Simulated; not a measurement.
# AlS (doublet): from Hartree-Fock to the top rungs at distance Al1–S2 = 2.471 Å, 6-31G

How much of the correlation energy of AlS (doublet) does each wave-function method recover here?

The runs use an electronic-structure code, Gaussian basis; 6-31G, core rule «outside noble gas», up to 10 orbitals frozen.

To be run: UHF; CCSD(T) on ROHF; CCSD(T) on UHF; BCCD(T) on ROHF; CISD; CCSDT(Q) on ROHF; CCSDT(Q) on UHF; CISDTQ; CCSDTQ on ROHF; CCSDTQ on UHF; CASSCF and MRCISD+Q, 3 electrons in 3 orbitals; CASSCF and NEVPT2, 3 electrons in 3 orbitals; CASSCF and MRCISD+Q, 9 electrons in 8 orbitals; CASSCF and NEVPT2, 9 electrons in 8 orbitals; Full CI.

28 further runs of the same task are left out: 2 for a known fault of the program, 25 that didn't finish, 1 set aside as unsound or not needed.

## Step 1: The geometry

The geometry derives from a PBE0/def2-TZVP stationary point (not a proven minimum). One bond is set to the value named and the two fragments are kept rigid.

2 atoms, charge 0, spin multiplicity 2.

Atoms are counted from 1 here; the program's logs count them from 0.

Bond lengths: Al1–S2 2.471 Å.

In the tables R marks a restricted open-shell determinant and U an unrestricted one; 'pair' is the active space of 3 electrons in 3 orbitals; 'valence' is the active space of 9 electrons in 8 orbitals; energies count from the table's Hartree-Fock row.

## Step 2: UHF

Input file in.yaml:

```yaml
crystal:
  periodic: [false, false, false]
  atoms:
    - {symbol: Al, position_ang: [0.000000, 0.000000, 0.000000]}
    - {symbol: S, position_ang: [0.000000, 0.000000, 2.471000]}
basis:
  gaussian: {orbitals: 6-31G}
magnetization: {spin_polarized: true, initial_magnetization: 1}
hamiltonian: {xc: hf}
output: {orbitals: {seedname: orbitals}}
```

Launch:

```
> dft run in.yaml --threads 1 --pin off --events-out ev --progress --plain --max-ram 2393MiB
```

The log of the run:

```text
Functional definition: HF
  name "HF"
  cite "Fock, Z. Phys. 61, 126 (1930) doi:10.1007/BF01340294"
  parent pbe
  exchange = exact_x
  correlation = 0
278 factors; integrals over basis functions are off by at most 1.1e-4 eV
mean field evaluation 1: about -17395.2448 eV, gradient 1.5e1 eV
mean field evaluation 2: about -17395.2469 eV, gradient 1.5e1 eV
mean field evaluation 4: about -17398.1164 eV, gradient 2.0e0 eV
mean field evaluation 8: about -17398.2712 eV, gradient 1.6e-1 eV
mean field evaluation 16: about -17398.3055 eV, gradient 4.0e-1 eV
mean field evaluation 32: about -17398.7534 eV, gradient 1.5e-5 eV
mean field evaluation 64: about -17397.2979 eV, gradient 4.7e0 eV
mean field evaluation 96: about -17398.4940 eV, gradient 1.0e0 eV
mean field evaluation 128: about -17397.4191 eV, gradient 3.2e-1 eV
mean field evaluation 160: about -17390.9576 eV, gradient 1.4e1 eV
mean field evaluation 192: about -17395.4091 eV, gradient 4.0e0 eV
mean field evaluation 224: about -17392.1498 eV, gradient 8.5e0 eV
mean field evaluation 256: about -17396.3469 eV, gradient 1.2e1 eV
mean field -17398.75342363 eV, -639.3923950197 hartree, gradient 8.4e-7 eV, S^2 0.757094; 8 other end points of the search recorded, 0 dependent functions left out
reference -17398.75342363 eV, -639.3923950197 hartree; 15, 14 occupied and 11, 12 virtual orbitals, 278 factors
Total energy: -17398.75342363 eV, -639.3923950197 hartree
```

Wall time 0.66 s (1 thread of INTEL XEON PLATINUM 8581C at 2.10GHz, shared host).

From the report: ⟨S²⟩ of the determinant 0.757 (pure doublet: 0.75).

## Step 3: CCSD(T) on ROHF

Input file in.yaml:

```yaml
crystal:
  periodic: [false, false, false]
  atoms:
    - {symbol: Al, position_ang: [0.000000, 0.000000, 0.000000]}
    - {symbol: S, position_ang: [0.000000, 0.000000, 2.471000]}
basis:
  gaussian: {orbitals: 6-31G}
magnetization: {spin_polarized: false, initial_magnetization: 1}
correlation: {method: ccsd_t, electrons: outside_noble_gas}
output: {forces: true}
```

The command is unchanged.

The log of the run (excerpt; [...] marks lines left out):

```text
Functional definition: HF
  name "HF"
  cite "Fock, Z. Phys. 61, 126 (1930) doi:10.1007/BF01340294"
  parent pbe
[...]
278 factors; integrals over basis functions are off by at most 1.1e-4 eV
[...]
mean field -17398.73600755 eV, -639.3917549906 hartree, gradient 1.0e-6 eV, S^2 0.750000; 10 other end points of the search recorded, 0 dependent functions left out
[...]
determinant -17398.73600755 eV, -639.3917549906 hartree, with singles and doubles -17400.89668135 eV, -639.4711582884 hartree
determinant -17398.09633598 eV, -639.3682474939 hartree, with singles and doubles -17400.72271543 eV, -639.4647651586 hartree
determinant -17398.73600755 eV, -639.3917549906 hartree, with singles and doubles -17400.89682531 eV, -639.4711635785 hartree
determinant -17398.09633598 eV, -639.3682474939 hartree, with singles and doubles -17400.72643474 eV, -639.4649018406 hartree
10 core orbitals not correlated: weight in the atoms' cores, before any rotation towards them, 1.000 or more for the frozen orbitals, at most 0.000 for the correlated occupied ones
reference -17398.73600755 eV, -639.3917549906 hartree; 5, 4 occupied and 11, 12 virtual orbitals, 278 factors
second order -1.60425182 eV of doubles, -0.00685486 eV of singles
cycle   1  -2.16081415 eV  change    3.6e-6 eV  update   2.3e-6
[...]
cycle   4  -2.16081136 eV  change   -5.1e-7 eV  update   2.3e-7
perturbative correction -0.05177944 eV, -0.0019028593 hartree
[...]
Total energy: -17400.94859835 eV, -639.4730662029 hartree
Atom 0 at     0.000000     0.000000     0.000000 Å, force    -0.000000     0.000000     0.272066 eV/Å
Atom 1 at     0.000000     0.000000     2.471000 Å, force     0.000000    -0.000000    -0.272066 eV/Å
Dipole moment:     0.000000    -0.000000    -0.679678 e Å
```

Run time: 1.6 s. Hardware: 1 thread of INTEL XEON PLATINUM 8581C at 2.10GHz, shared host.

From the report: correlation -2.2126 eV; T1 0.024; largest double amplitude 0.07.

## Step 4: CCSD(T) on UHF

Changes to in.yaml since step 3:

```diff
@@ -7,3 +7,3 @@
   gaussian: {orbitals: 6-31G}
-magnetization: {spin_polarized: false, initial_magnetization: 1}
+magnetization: {spin_polarized: true, initial_magnetization: 1}
 correlation: {method: ccsd_t, electrons: outside_noble_gas}
```

Same command.

The log of the run (excerpt; [...] marks lines left out):

```text
Functional definition: HF
  name "HF"
  cite "Fock, Z. Phys. 61, 126 (1930) doi:10.1007/BF01340294"
  parent pbe
[...]
278 factors; integrals over basis functions are off by at most 1.1e-4 eV
[...]
mean field -17398.75342363 eV, -639.3923950197 hartree, gradient 2.1e-6 eV, S^2 0.757094; 24 other end points of the search recorded, 0 dependent functions left out
determinant -17398.75342363 eV, -639.3923950197 hartree, with singles and doubles -17400.89669006 eV, -639.4711586083 hartree
determinant -17398.27301808 eV, -639.3747404416 hartree, with singles and doubles -17400.73020807 eV, -639.4650405080 hartree
determinant -17396.59610403 eV, -639.3131149866 hartree, with singles and doubles -17398.19891484 eV, -639.3720171976 hartree
determinant -17396.16660127 eV, -639.2973310515 hartree, with singles and doubles -17398.02412821 eV, -639.3655939072 hartree
[...]
determinant -17398.27301808 eV, -639.3747404416 hartree, with singles and doubles -17400.73294656 eV, -639.4651411458 hartree
10 core orbitals not correlated: weight in the atoms' cores, before any rotation towards them, 1.000 or more for the frozen orbitals, at most 0.000 for the correlated occupied ones
reference -17398.75342363 eV, -639.3923950197 hartree; 5, 4 occupied and 11, 12 virtual orbitals, 278 factors
second order -1.60115514 eV of doubles, -0.00000000 eV of singles
cycle   1  -2.14358051 eV  change    1.7e-6 eV  update   1.9e-6
[...]
cycle   6  -2.14357956 eV  change    1.7e-9 eV  update   6.1e-8
perturbative correction -0.05157664 eV, -0.0018954066 hartree
[...]
Total energy: -17400.94857983 eV, -639.4730655223 hartree
Atom 0 at     0.000000     0.000000     0.000000 Å, force     0.000000    -0.000000     0.272788 eV/Å
Atom 1 at     0.000000     0.000000     2.471000 Å, force    -0.000000     0.000000    -0.272788 eV/Å
Dipole moment:    -0.000000     0.000000    -0.679921 e Å
```

It took 3.5 s on 1 thread of INTEL XEON PLATINUM 8581C at 2.10GHz, shared host.

From the report: ⟨S²⟩ of the determinant 0.757 (pure doublet: 0.75); correlation -2.1952 eV; T1 0.021; largest double amplitude 0.07.

## Step 5: BCCD(T) on ROHF

Input file in.yaml:

```yaml
crystal:
  periodic: [false, false, false]
  atoms:
    - {symbol: Al, position_ang: [0.000000, 0.000000, 0.000000]}
    - {symbol: S, position_ang: [0.000000, 0.000000, 2.471000]}
basis:
  gaussian: {orbitals: 6-31G}
magnetization: {spin_polarized: false, initial_magnetization: 1}
correlation: {method: bccd_t, electrons: outside_noble_gas}
```

The command is unchanged.

The log of the run (excerpt; [...] marks lines left out):

```text
Functional definition: HF
  name "HF"
  cite "Fock, Z. Phys. 61, 126 (1930) doi:10.1007/BF01340294"
  parent pbe
[...]
278 factors; integrals over basis functions are off by at most 1.1e-4 eV
[...]
mean field -17398.73600755 eV, -639.3917549906 hartree, gradient 1.0e-6 eV, S^2 0.750000; 10 other end points of the search recorded, 0 dependent functions left out
[...]
determinant -17398.73600755 eV, -639.3917549906 hartree, with singles and doubles -17400.89668135 eV, -639.4711582884 hartree
determinant -17398.09633598 eV, -639.3682474939 hartree, with singles and doubles -17400.72271543 eV, -639.4647651586 hartree
determinant -17398.73600755 eV, -639.3917549906 hartree, with singles and doubles -17400.89682531 eV, -639.4711635785 hartree
determinant -17398.09633598 eV, -639.3682474939 hartree, with singles and doubles -17400.72643474 eV, -639.4649018406 hartree
10 core orbitals not correlated: weight in the atoms' cores, before any rotation towards them, 1.000 or more for the frozen orbitals, at most 0.000 for the correlated occupied ones
reference -17398.73600755 eV, -639.3917549906 hartree; 5, 4 occupied and 11, 12 virtual orbitals, 278 factors
second order -1.60425182 eV of doubles, -0.00685486 eV of singles
cycle   1  -2.15179298 eV  change    9.0e-3 eV  update   1.1e-2
[...]
cycle   9  -2.14805313 eV  change    5.4e-6 eV  update   7.1e-6
perturbative correction -0.06547916 eV, -0.0024063149 hartree
Total energy: -17400.94953984 eV, -639.4731008020 hartree
```

Run time: 1.5 s. Hardware: 1 thread of INTEL XEON PLATINUM 8581C at 2.10GHz, shared host.

From the report: correlation -2.2135 eV; largest double amplitude 0.07.

## Step 6: CISD

Changes to in.yaml since step 5:

```diff
@@ -8,2 +8,2 @@
 magnetization: {spin_polarized: false, initial_magnetization: 1}
-correlation: {method: bccd_t, electrons: outside_noble_gas}
+correlation: {active_space: {ras: {orbitals: [4, 1, 11], electrons: 9, max_holes: 2, max_particles: 2}, fixed_orbitals: true}}
```

The command is unchanged.

The log of the run:

```text
Functional definition: HF
  name "HF"
  cite "Fock, Z. Phys. 61, 126 (1930) doi:10.1007/BF01340294"
  parent pbe
  exchange = exact_x
  correlation = 0
278 factors; integrals over basis functions are off by at most 1.1e-4 eV
mean field evaluation 1: about -17395.1158 eV, gradient 1.9e1 eV
mean field evaluation 2: about -17395.1177 eV, gradient 1.9e1 eV
mean field evaluation 4: about -17397.9646 eV, gradient 2.2e0 eV
mean field evaluation 8: about -17398.0945 eV, gradient 2.2e-1 eV
mean field evaluation 16: about -17398.1445 eV, gradient 4.9e-1 eV
mean field evaluation 32: about -17398.0250 eV, gradient 2.0e0 eV
mean field evaluation 64: about -17398.0963 eV, gradient 1.5e-6 eV
mean field evaluation 96: about -17398.0963 eV, gradient 1.8e-3 eV
mean field -17398.73600755 eV, -639.3917549906 hartree, gradient 1.0e-6 eV, S^2 0.750000; 9 other end points of the search recorded, 0 dependent functions left out
reference -17398.73600755 eV, -639.3917549906 hartree; 15, 14 occupied and 11, 12 virtual orbitals, 278 factors
state -17400.79225124 eV, -639.4673205525 hartree
Total energy: -17400.79225124 eV, -639.4673205525 hartree
```

Run time: 0.87 s. Hardware: 1 thread of INTEL XEON PLATINUM 8581C at 2.10GHz, shared host.

From the report: 1,524 determinants.

## Step 7: CCSDT(Q) on ROHF

Changes to in.yaml since step 6:

```diff
@@ -8,2 +8,2 @@
 magnetization: {spin_polarized: false, initial_magnetization: 1}
-correlation: {active_space: {ras: {orbitals: [4, 1, 11], electrons: 9, max_holes: 2, max_particles: 2}, fixed_orbitals: true}}
+correlation: {method: ccsdt_q, electrons: outside_noble_gas}
```

The command is unchanged.

The log of the run (excerpt; [...] marks lines left out):

```text
Functional definition: HF
  name "HF"
  cite "Fock, Z. Phys. 61, 126 (1930) doi:10.1007/BF01340294"
  parent pbe
[...]
497 factors; integrals over basis functions are off by at most 1.2e-7 eV
[...]
mean field -17398.73604977 eV, -639.3917565423 hartree, gradient 2.2e-6 eV, S^2 0.750000; 10 other end points of the search recorded, 0 dependent functions left out
[...]
determinant -17398.73604977 eV, -639.3917565423 hartree, with singles and doubles -17400.89672227 eV, -639.4711597920 hartree
determinant -17398.09640177 eV, -639.3682499119 hartree, with singles and doubles -17400.72278581 eV, -639.4647677452 hartree
determinant -17398.73604977 eV, -639.3917565423 hartree, with singles and doubles -17400.89686674 eV, -639.4711651012 hartree
determinant -17398.09640177 eV, -639.3682499119 hartree, with singles and doubles -17400.72650510 eV, -639.4649044265 hartree
10 core orbitals not correlated: weight in the atoms' cores, before any rotation towards them, 1.000 or more for the frozen orbitals, at most 0.000 for the correlated occupied ones
reference -17398.73604977 eV, -639.3917565423 hartree; 5, 4 occupied and 11, 12 virtual orbitals, 497 factors
second order -1.60428426 eV of doubles, -0.00685456 eV of singles
cycle   1  -1.93145277 eV  change   -3.2e-1 eV  update   8.7e-2
[...]
cycle  18  -2.22564354 eV  change    1.7e-7 eV  update   1.0e-6
perturbative correction -0.00227475 eV, -0.0000835955 hartree
Total energy: -17400.96396807 eV, -639.4736310294 hartree
```

Run time: 3.9 s. Hardware: 1 thread of INTEL XEON PLATINUM 8581C at 2.10GHz, shared host.

From the report: correlation -2.2279 eV; T1 0.024; largest double amplitude 0.07.

## Step 8: CCSDT(Q) on UHF

Changes to in.yaml since step 7:

```diff
@@ -7,3 +7,3 @@
   gaussian: {orbitals: 6-31G}
-magnetization: {spin_polarized: false, initial_magnetization: 1}
+magnetization: {spin_polarized: true, initial_magnetization: 1}
 correlation: {method: ccsdt_q, electrons: outside_noble_gas}
```

Same command.

The log of the run (excerpt; [...] marks lines left out):

```text
Functional definition: HF
  name "HF"
  cite "Fock, Z. Phys. 61, 126 (1930) doi:10.1007/BF01340294"
  parent pbe
[...]
497 factors; integrals over basis functions are off by at most 1.2e-7 eV
[...]
mean field -17398.75346543 eV, -639.3923965559 hartree, gradient 1.3e-6 eV, S^2 0.757094; 24 other end points of the search recorded, 0 dependent functions left out
determinant -17398.75346543 eV, -639.3923965559 hartree, with singles and doubles -17400.89673179 eV, -639.4711601419 hartree
determinant -17398.27308828 eV, -639.3747430213 hartree, with singles and doubles -17400.73027610 eV, -639.4650430080 hartree
determinant -17396.59620636 eV, -639.3131187473 hartree, with singles and doubles -17398.19899671 eV, -639.3720202062 hartree
determinant -17396.16667117 eV, -639.2973336201 hartree, with singles and doubles -17398.02420837 eV, -639.3655968531 hartree
[...]
determinant -17395.11457219 eV, -639.2586696960 hartree, with singles and doubles -17396.67763390 eV, -639.3161111542 hartree
determinant -17398.75346543 eV, -639.3923965559 hartree, with singles and doubles -17400.89704752 eV, -639.4711717446 hartree
determinant -17398.27308828 eV, -639.3747430213 hartree, with singles and doubles -17400.73301664 eV, -639.4651437211 hartree
10 core orbitals not correlated: weight in the atoms' cores, before any rotation towards them, 1.000 or more for the frozen orbitals, at most 0.000 for the correlated occupied ones
reference -17398.75346543 eV, -639.3923965559 hartree; 5, 4 occupied and 11, 12 virtual orbitals, 497 factors
second order -1.60118719 eV of doubles, -0.00000000 eV of singles
cycle   1  -1.91790052 eV  change   -3.2e-1 eV  update   8.6e-2
[...]
cycle  18  -2.20830979 eV  change    2.4e-7 eV  update   9.9e-7
perturbative correction -0.00377447 eV, -0.0001387094 hartree
Total energy: -17400.96554969 eV, -639.4736891530 hartree
```

Wall time 6.5 s (1 thread of INTEL XEON PLATINUM 8581C at 2.10GHz, shared host).

From the report: ⟨S²⟩ of the determinant 0.757 (pure doublet: 0.75); correlation -2.2121 eV; T1 0.021; largest double amplitude 0.07.

## Step 9: CISDTQ

Input file in.yaml:

```yaml
crystal:
  periodic: [false, false, false]
  atoms:
    - {symbol: Al, position_ang: [0.000000, 0.000000, 0.000000]}
    - {symbol: S, position_ang: [0.000000, 0.000000, 2.471000]}
basis:
  gaussian: {orbitals: 6-31G}
magnetization: {spin_polarized: false, initial_magnetization: 1}
correlation: {active_space: {ras: {orbitals: [4, 1, 11], electrons: 9, max_holes: 4, max_particles: 4}, fixed_orbitals: true}}
```

The command is unchanged.

The log of the run:

```text
Functional definition: HF
  name "HF"
  cite "Fock, Z. Phys. 61, 126 (1930) doi:10.1007/BF01340294"
  parent pbe
  exchange = exact_x
  correlation = 0
278 factors; integrals over basis functions are off by at most 1.1e-4 eV
mean field evaluation 1: about -17395.1158 eV, gradient 1.9e1 eV
mean field evaluation 2: about -17395.1177 eV, gradient 1.9e1 eV
mean field evaluation 4: about -17397.9646 eV, gradient 2.2e0 eV
mean field evaluation 8: about -17398.0945 eV, gradient 2.2e-1 eV
mean field evaluation 16: about -17398.1445 eV, gradient 4.9e-1 eV
mean field evaluation 32: about -17398.0250 eV, gradient 2.0e0 eV
mean field evaluation 64: about -17398.0963 eV, gradient 1.5e-6 eV
mean field evaluation 96: about -17398.0963 eV, gradient 1.8e-3 eV
mean field -17398.73600755 eV, -639.3917549906 hartree, gradient 1.0e-6 eV, S^2 0.750000; 9 other end points of the search recorded, 0 dependent functions left out
reference -17398.73600755 eV, -639.3917549906 hartree; 15, 14 occupied and 11, 12 virtual orbitals, 278 factors
state -17400.95894110 eV, -639.4734462917 hartree
Total energy: -17400.95894110 eV, -639.4734462917 hartree
```

Run time: 4.1 s. Hardware: 1 thread of INTEL XEON PLATINUM 8581C at 2.10GHz, shared host.

From the report: 130,736 determinants.

## Step 10: CCSDTQ on ROHF

Changes to in.yaml since step 9:

```diff
@@ -8,2 +8,2 @@
 magnetization: {spin_polarized: false, initial_magnetization: 1}
-correlation: {active_space: {ras: {orbitals: [4, 1, 11], electrons: 9, max_holes: 4, max_particles: 4}, fixed_orbitals: true}}
+correlation: {method: ccsdtq, electrons: outside_noble_gas}
```

The command is unchanged.

The log of the run (excerpt; [...] marks lines left out):

```text
Functional definition: HF
  name "HF"
  cite "Fock, Z. Phys. 61, 126 (1930) doi:10.1007/BF01340294"
  parent pbe
[...]
497 factors; integrals over basis functions are off by at most 1.2e-7 eV
[...]
mean field -17398.73604977 eV, -639.3917565423 hartree, gradient 2.2e-6 eV, S^2 0.750000; 10 other end points of the search recorded, 0 dependent functions left out
[...]
determinant -17398.73604977 eV, -639.3917565423 hartree, with singles and doubles -17400.89672227 eV, -639.4711597920 hartree
determinant -17398.09640177 eV, -639.3682499119 hartree, with singles and doubles -17400.72278581 eV, -639.4647677452 hartree
determinant -17398.73604977 eV, -639.3917565423 hartree, with singles and doubles -17400.89686674 eV, -639.4711651012 hartree
determinant -17398.09640177 eV, -639.3682499119 hartree, with singles and doubles -17400.72650510 eV, -639.4649044265 hartree
10 core orbitals not correlated: weight in the atoms' cores, before any rotation towards them, 1.000 or more for the frozen orbitals, at most 0.000 for the correlated occupied ones
reference -17398.73604977 eV, -639.3917565423 hartree; 5, 4 occupied and 11, 12 virtual orbitals, 497 factors
second order -1.60428426 eV of doubles, -0.00685456 eV of singles
cycle   1  -1.93145277 eV  change   -3.2e-1 eV  update   8.7e-2
[...]
cycle  22  -2.22899165 eV  change   -5.4e-7 eV  update   5.6e-7
Total energy: -17400.96504142 eV, -639.4736704745 hartree
```

It took 24 s on 1 thread of INTEL XEON PLATINUM 8581C at 2.10GHz, shared host; peak memory 0.3 GiB.

From the report: correlation -2.2290 eV; T1 0.023; largest double amplitude 0.07.

## Step 11: CCSDTQ on UHF

Changes to in.yaml since step 10:

```diff
@@ -7,3 +7,3 @@
   gaussian: {orbitals: 6-31G}
-magnetization: {spin_polarized: false, initial_magnetization: 1}
+magnetization: {spin_polarized: true, initial_magnetization: 1}
 correlation: {method: ccsdtq, electrons: outside_noble_gas}
```

Launched as before.

The log of the run (excerpt; [...] marks lines left out):

```text
Functional definition: HF
  name "HF"
  cite "Fock, Z. Phys. 61, 126 (1930) doi:10.1007/BF01340294"
  parent pbe
[...]
497 factors; integrals over basis functions are off by at most 1.2e-7 eV
[...]
mean field -17398.75346543 eV, -639.3923965559 hartree, gradient 1.3e-6 eV, S^2 0.757094; 24 other end points of the search recorded, 0 dependent functions left out
determinant -17398.75346543 eV, -639.3923965559 hartree, with singles and doubles -17400.89673179 eV, -639.4711601419 hartree
determinant -17398.27308828 eV, -639.3747430213 hartree, with singles and doubles -17400.73027610 eV, -639.4650430080 hartree
determinant -17396.59620636 eV, -639.3131187473 hartree, with singles and doubles -17398.19899671 eV, -639.3720202062 hartree
determinant -17396.16667117 eV, -639.2973336201 hartree, with singles and doubles -17398.02420837 eV, -639.3655968531 hartree
[...]
determinant -17395.75929679 eV, -639.2823628878 hartree, with singles and doubles -17397.87650670 eV, -639.3601689168 hartree
determinant -17395.11457219 eV, -639.2586696960 hartree, with singles and doubles -17396.67763390 eV, -639.3161111542 hartree
determinant -17398.75346543 eV, -639.3923965559 hartree, with singles and doubles -17400.89704752 eV, -639.4711717446 hartree
determinant -17398.27308828 eV, -639.3747430213 hartree, with singles and doubles -17400.73301664 eV, -639.4651437211 hartree
10 core orbitals not correlated: weight in the atoms' cores, before any rotation towards them, 1.000 or more for the frozen orbitals, at most 0.000 for the correlated occupied ones
reference -17398.75346543 eV, -639.3923965559 hartree; 5, 4 occupied and 11, 12 virtual orbitals, 497 factors
second order -1.60118719 eV of doubles, -0.00000000 eV of singles
cycle   1  -1.91790052 eV  change   -3.2e-1 eV  update   8.6e-2
[...]
cycle  22  -2.21167059 eV  change   -5.1e-7 eV  update   4.9e-7
Total energy: -17400.96513602 eV, -639.4736739509 hartree
```

Run time: 26 s. Hardware: 1 thread of INTEL XEON PLATINUM 8581C at 2.10GHz, shared host; peak memory 0.3 GiB.

From the report: ⟨S²⟩ of the determinant 0.757 (pure doublet: 0.75); correlation -2.2117 eV; T1 0.021; largest double amplitude 0.07.

(Part 1 of 2 ends here.)

Hardware for the timed runs behind this: one thread of Intel Xeon Platinum 8581C. The machines were shared with other jobs. The program was a development build.
